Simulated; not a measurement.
# NH3O (triplet): correlated methods under varied settings at distance N1–H4 along a hydrogen transfer = 1.239 Å

What do other methods and options give for NH3O (triplet) at this geometry, and how long do they take?

Method: the settings change from run to run; program: unnamed code, Gaussian basis.

7 further runs of the same task are left out: 5 that didn't finish, 2 set aside as unsound or not needed.

## 1. The system

The geometry derives from fragments relaxed apart (PBE0/def2-TZVP) and kept rigid, so it is no stationary point. A hydrogen atom is moved between rigid fragments.

5 atoms, charge 0, spin multiplicity 3.

Atoms are counted from 1 here; the program's logs count them from 0.

Bond lengths: N1–H2 1.012 Å, N1–H3 1.012 Å, N1–H4 1.239 Å, H4–O5 1.028 Å. Angles: H2–N1–H3 107.1°, H2–N1–H4 107.1°, H3–N1–H4 107.1°, N1–H4–O5 180.0°.

## 2. BCCD(T) on ROHF/6-31G

The input, in.yaml:

```yaml
crystal:
  periodic: [false, false, false]
  atoms:
    - {symbol: N, position_ang: [-1.117780, -0.017258, -0.026862]}
    - {symbol: H, position_ang: [-1.415060, 0.950575, -0.026861]}
    - {symbol: H, position_ang: [-1.415060, -0.419557, 0.853398]}
    - {symbol: H, position_ang: [0.121220, -0.017258, -0.026862]}
    - {symbol: O, position_ang: [1.149220, -0.017257, -0.026862]}
basis:
  gaussian: {orbitals: 6-31G, point_charges: [{charge: 0.50, position_ang: [4.309, -0.426, 0.014]}]}
magnetization: {spin_polarized: false, initial_magnetization: 2}
correlation: {method: bccd_t, electrons: all}
output: {forces: true}
```

On the command line:

```sh
$ dft run in.yaml --threads 1 --pin off --events-out ev --progress --plain --max-ram 2393MiB
```

Output (excerpt; [...] marks lines left out):

```text
Functional definition: HF
  name "HF"
  cite "Fock, Z. Phys. 61, 126 (1930) doi:10.1007/BF01340294"
  parent pbe
[...]
303 factors; integrals over basis functions are off by at most 2.7e-4 eV
[...]
mean field -3561.29643131 eV, -130.8752299171 hartree, gradient 1.7e-6 eV, S^2 2.000000; 11 other end points of the search recorded, 0 dependent functions left out
[...]
determinant -3561.29643131 eV, -130.8752299171 hartree, with singles and doubles -3567.06899884 eV, -131.0873678613 hartree
determinant -3561.27142566 eV, -130.8743109766 hartree, with singles and doubles -3567.02276297 eV, -131.0856687244 hartree
determinant -3559.43214277 eV, -130.8067185769 hartree, with singles and doubles -3565.25164574 eV, -131.0205813665 hartree
determinant -3559.42314219 eV, -130.8063878117 hartree, with singles and doubles -3565.28661026 eV, -131.0218662891 hartree
determinant -3561.29643131 eV, -130.8752299171 hartree, with singles and doubles -3567.08535460 eV, -131.0879689241 hartree
determinant -3561.27142566 eV, -130.8743109766 hartree, with singles and doubles -3567.03512538 eV, -131.0861230345 hartree
[...]
reference -3561.29643131 eV, -130.8752299171 hartree; 10, 8 occupied and 14, 16 virtual orbitals, 303 factors
second order -5.02333495 eV of doubles, -0.07635255 eV of singles
cycle   1  -5.77787135 eV  change    1.1e-2 eV  update   1.9e-2
[...]
cycle  11  -5.77138728 eV  change   -1.2e-9 eV  update   1.2e-8
perturbative correction -0.08487840 eV, -0.0031192237 hartree
[...]
Total energy: -3567.15269699 eV, -131.0904437115 hartree
Atom 0 at    -1.117780    -0.017258    -0.026862 Å, force    -2.209477    -0.161837    -0.228269 eV/Å
Atom 1 at    -1.415060     0.950575    -0.026861 Å, force    -0.414648     1.014854    -0.252405 eV/Å
Atom 2 at    -1.415060    -0.419557     0.853398 Å, force    -0.424062    -0.644101     0.820129 eV/Å
Atom 3 at     0.121220    -0.017258    -0.026862 Å, force    -0.303136    -0.364438    -0.602054 eV/Å
Atom 4 at     1.149220    -0.017257    -0.026862 Å, force     3.546173     0.137128     0.282170 eV/Å
Dipole moment:    -0.776976     0.240231     0.369434 e Å
```

Wall time 5.5 s (1 thread of Arm Neoverse V2, shared host).

From the report: correlation -5.8563 eV; largest double amplitude 0.04.

## 3. MRCISD+Q(4,4)/6-31G

Edit in.yaml of step 2 so:

```diff
@@ -9,5 +9,4 @@
 basis:
-  gaussian: {orbitals: 6-31G, point_charges: [{charge: 0.50, position_ang: [4.309, -0.426, 0.014]}]}
+  gaussian: {orbitals: 6-31G}
 magnetization: {spin_polarized: false, initial_magnetization: 2}
-correlation: {method: bccd_t, electrons: all}
-output: {forces: true}
+correlation: {method: fic_mrcisd_q, electrons: outside_noble_gas, active_space: {window: {electrons: 4, orbitals: 4}, states: [{multiplicity: 3, weights: [1, 0.5]}, {multiplicity: 5, weights: [1]}], root: 1}}
```

Same command.

Output:

```text
Functional definition: HF
  name "HF"
  cite "Fock, Z. Phys. 61, 126 (1930) doi:10.1007/BF01340294"
  parent pbe
  exchange = exact_x
  correlation = 0
500 factors; integrals over basis functions are off by at most 1.1e-7 eV
mean field evaluation 1: about -3554.7438 eV, gradient 3.1e1 eV
mean field evaluation 2: about -3554.7447 eV, gradient 3.1e1 eV
mean field evaluation 4: about -3559.4861 eV, gradient 9.0e0 eV
mean field evaluation 8: about -3560.8335 eV, gradient 5.6e-1 eV
mean field evaluation 16: about -3560.8466 eV, gradient 1.4e-6 eV
mean field evaluation 32: about -3560.8144 eV, gradient 1.0e0 eV
mean field evaluation 64: about -3560.8465 eV, gradient 3.5e-2 eV
mean field evaluation 96: about -3560.8177 eV, gradient 2.1e-5 eV
mean field evaluation 128: about -3560.8177 eV, gradient 1.1e-5 eV
mean field -3560.84656434 eV, -130.8586976112 hartree, gradient 2.3e-6 eV, S^2 2.000000; 12 other end points of the search recorded, 0 dependent functions left out
reference -3560.84656434 eV, -130.8586976112 hartree; 10, 8 occupied and 14, 16 virtual orbitals, 500 factors
state -3560.67372699 eV, -130.8523459556 hartree
state -3558.78205305 eV, -130.7828282206 hartree
contracted CI cycle   1: correlation 0.00000000 eV, 0.0000000000 hartree, residual 2.17e1 eV
contracted CI cycle   2: correlation -5.24213766 eV, -0.1926450057 hartree, residual 3.89e0 eV
contracted CI cycle   3: correlation -5.47155109 eV, -0.2010757937 hartree, residual 1.24e0 eV
contracted CI cycle   4: correlation -5.49622120 eV, -0.2019824037 hartree, residual 3.21e-1 eV
contracted CI cycle   5: correlation -5.49898556 eV, -0.2020839920 hartree, residual 1.80e-1 eV
contracted CI cycle   6: correlation -5.49979413 eV, -0.2021137065 hartree, residual 9.14e-2 eV
contracted CI cycle   7: correlation -5.49998734 eV, -0.2021208066 hartree, residual 4.08e-2 eV
contracted CI cycle   8: correlation -5.50002115 eV, -0.2021220494 hartree, residual 1.79e-2 eV
contracted CI cycle   9: correlation -5.50002922 eV, -0.2021223457 hartree, residual 8.74e-3 eV
contracted CI cycle  10: correlation -5.50003071 eV, -0.2021224006 hartree, residual 2.87e-3 eV
contracted CI cycle  11: correlation -5.50003086 eV, -0.2021224060 hartree, residual 8.25e-4 eV
state -3560.67372699 eV, -130.8523459556 hartree; corrected -3566.59933452 eV, -131.0701080159 hartree
contracted CI cycle   1: correlation 0.00000000 eV, 0.0000000000 hartree, residual 2.20e1 eV
contracted CI cycle   2: correlation -5.34504514 eV, -0.1964267857 hartree, residual 4.36e0 eV
contracted CI cycle   3: correlation -5.64029509 eV, -0.2072770215 hartree, residual 1.40e0 eV
contracted CI cycle   4: correlation -5.67585252 eV, -0.2085837329 hartree, residual 4.41e-1 eV
contracted CI cycle   5: correlation -5.68260289 eV, -0.2088318044 hartree, residual 3.27e-1 eV
contracted CI cycle   6: correlation -5.68528569 eV, -0.2089303955 hartree, residual 1.71e-1 eV
contracted CI cycle   7: correlation -5.68604790 eV, -0.2089584063 hartree, residual 8.82e-2 eV
contracted CI cycle   8: correlation -5.68625124 eV, -0.2089658789 hartree, residual 5.19e-2 eV
contracted CI cycle   9: correlation -5.68631548 eV, -0.2089682397 hartree, residual 2.36e-2 eV
contracted CI cycle  10: correlation -5.68632536 eV, -0.2089686026 hartree, residual 7.28e-3 eV
contracted CI cycle  11: correlation -5.68632623 eV, -0.2089686348 hartree, residual 2.46e-3 eV
contracted CI cycle  12: correlation -5.68632634 eV, -0.2089686386 hartree, residual 9.19e-4 eV
state -3558.78205305 eV, -130.7828282206 hartree; corrected -3564.95801843 eV, -131.0097907619 hartree
state -3552.52142351 eV, -130.5527543284 hartree
contracted CI cycle   1: correlation 0.00000000 eV, 0.0000000000 hartree, residual 2.14e1 eV
contracted CI cycle   2: correlation -5.36148380 eV, -0.1970308955 hartree, residual 3.52e0 eV
contracted CI cycle   3: correlation -5.58586855 eV, -0.2052768829 hartree, residual 1.09e0 eV
contracted CI cycle   4: correlation -5.60863674 eV, -0.2061135986 hartree, residual 4.22e-1 eV
contracted CI cycle   5: correlation -5.61380882 eV, -0.2063036690 hartree, residual 2.43e-1 eV
contracted CI cycle   6: correlation -5.61516205 eV, -0.2063533994 hartree, residual 1.02e-1 eV
contracted CI cycle   7: correlation -5.61544791 eV, -0.2063639043 hartree, residual 4.95e-2 eV
contracted CI cycle   8: correlation -5.61553654 eV, -0.2063671616 hartree, residual 3.22e-2 eV
contracted CI cycle   9: correlation -5.61556075 eV, -0.2063680512 hartree, residual 1.27e-2 eV
contracted CI cycle  10: correlation -5.61556429 eV, -0.2063681814 hartree, residual 4.93e-3 eV
contracted CI cycle  11: correlation -5.61556492 eV, -0.2063682045 hartree, residual 2.54e-3 eV
contracted CI cycle  12: correlation -5.61556506 eV, -0.2063682097 hartree, residual 1.12e-3 eV
contracted CI cycle  13: correlation -5.61556509 eV, -0.2063682107 hartree, residual 4.97e-4 eV
state -3552.52142351 eV, -130.5527543284 hartree; corrected -3558.65940094 eV, -130.7783208387 hartree
state -3560.29279195 eV, -130.8383468509 hartree
state -3560.17945429 eV, -130.8341817689 hartree
contracted CI cycle   1: correlation 0.00000000 eV, 0.0000000000 hartree, residual 2.18e1 eV
contracted CI cycle   2: correlation -5.42213948 eV, -0.1992599505 hartree, residual 3.65e0 eV
contracted CI cycle   3: correlation -5.64719914 eV, -0.2075307407 hartree, residual 1.16e0 eV
contracted CI cycle   4: correlation -5.67755051 eV, -0.2086461330 hartree, residual 5.49e-1 eV
contracted CI cycle   5: correlation -5.68703928 eV, -0.2089948388 hartree, residual 3.83e-1 eV
contracted CI cycle   6: correlation -5.68992808 eV, -0.2091010002 hartree, residual 1.65e-1 eV
contracted CI cycle   7: correlation -5.69041744 eV, -0.2091189840 hartree, residual 5.57e-2 eV
contracted CI cycle   8: correlation -5.69048297 eV, -0.2091213922 hartree, residual 2.35e-2 eV
contracted CI cycle   9: correlation -5.69049453 eV, -0.2091218169 hartree, residual 9.34e-3 eV
contracted CI cycle  10: correlation -5.69049605 eV, -0.2091218725 hartree, residual 2.73e-3 eV
contracted CI cycle  11: correlation -5.69049617 eV, -0.2091218771 hartree, residual 7.69e-4 eV
state -3560.29279195 eV, -130.8383468509 hartree; corrected -3566.59192849 eV, -131.0698358491 hartree
contracted CI cycle   1: correlation 0.00000000 eV, 0.0000000000 hartree, residual 2.19e1 eV
contracted CI cycle   2: correlation -5.50282612 eV, -0.2022251300 hartree, residual 3.89e0 eV
contracted CI cycle   3: correlation -5.74488731 eV, -0.2111207147 hartree, residual 1.38e0 eV
contracted CI cycle   4: correlation -5.78270549 eV, -0.2125105072 hartree, residual 6.41e-1 eV
contracted CI cycle   5: correlation -5.79537644 eV, -0.2129761561 hartree, residual 4.41e-1 eV
contracted CI cycle   6: correlation -5.80011391 eV, -0.2131502548 hartree, residual 1.85e-1 eV
contracted CI cycle   7: correlation -5.80077122 eV, -0.2131744103 hartree, residual 6.18e-2 eV
contracted CI cycle   8: correlation -5.80085896 eV, -0.2131776349 hartree, residual 2.96e-2 eV
contracted CI cycle   9: correlation -5.80087732 eV, -0.2131783094 hartree, residual 1.37e-2 eV
contracted CI cycle  10: correlation -5.80088118 eV, -0.2131784513 hartree, residual 6.22e-3 eV
contracted CI cycle  11: correlation -5.80088232 eV, -0.2131784932 hartree, residual 3.56e-3 eV
contracted CI cycle  12: correlation -5.80088263 eV, -0.2131785048 hartree, residual 1.55e-3 eV
state -3560.17945429 eV, -130.8341817689 hartree; corrected -3566.63390959 eV, -131.0713786261 hartree
state -3551.54916597 eV, -130.5170245228 hartree
contracted CI cycle   1: correlation 0.00000000 eV, 0.0000000000 hartree, residual 2.16e1 eV
contracted CI cycle   2: correlation -5.47753365 eV, -0.2012956488 hartree, residual 4.00e0 eV
contracted CI cycle   3: correlation -5.72885884 eV, -0.2105316793 hartree, residual 1.19e0 eV
contracted CI cycle   4: correlation -5.75685818 eV, -0.2115606360 hartree, residual 5.09e-1 eV
contracted CI cycle   5: correlation -5.76550276 eV, -0.2118783183 hartree, residual 3.80e-1 eV
contracted CI cycle   6: correlation -5.77045191 eV, -0.2120601964 hartree, residual 2.51e-1 eV
contracted CI cycle   7: correlation -5.77230201 eV, -0.2121281864 hartree, residual 1.32e-1 eV
contracted CI cycle   8: correlation -5.77280555 eV, -0.2121466910 hartree, residual 7.71e-2 eV
contracted CI cycle   9: correlation -5.77293970 eV, -0.2121516211 hartree, residual 3.34e-2 eV
contracted CI cycle  10: correlation -5.77296934 eV, -0.2121527103 hartree, residual 1.83e-2 eV
contracted CI cycle  11: correlation -5.77297705 eV, -0.2121529935 hartree, residual 7.84e-3 eV
contracted CI cycle  12: correlation -5.77297835 eV, -0.2121530414 hartree, residual 2.75e-3 eV
contracted CI cycle  13: correlation -5.77297854 eV, -0.2121530483 hartree, residual 1.21e-3 eV
contracted CI cycle  14: correlation -5.77297857 eV, -0.2121530495 hartree, residual 5.23e-4 eV
state -3551.54916597 eV, -130.5170245228 hartree; corrected -3557.95855697 eV, -130.7525652977 hartree
state -3560.29279195 eV, -130.8383468509 hartree; corrected -3566.59192849 eV, -131.0698358491 hartree
state -3560.17945429 eV, -130.8341817689 hartree; corrected -3566.63390959 eV, -131.0713786261 hartree
state -3551.54916597 eV, -130.5170245228 hartree; corrected -3557.95855697 eV, -130.7525652977 hartree
WARN: the results are in doubt because another end's mean lies 0.262 eV lower, and its corrected mean 0.052 eV higher
Total energy: -3566.63390959 eV, -131.0713786261 hartree
In doubt: another end's mean lies 0.262 eV lower, and its corrected mean 0.052 eV higher
```

Run time: 2.2 s. Hardware: 1 thread of Arm Neoverse V2, shared host.

From the report: 18 determinants; active occupations (of the averaged states) 1.40, 1.20, 1.00, 0.40. Mind the lines of doubt at the end of the log.

[end of part 1 of 2]
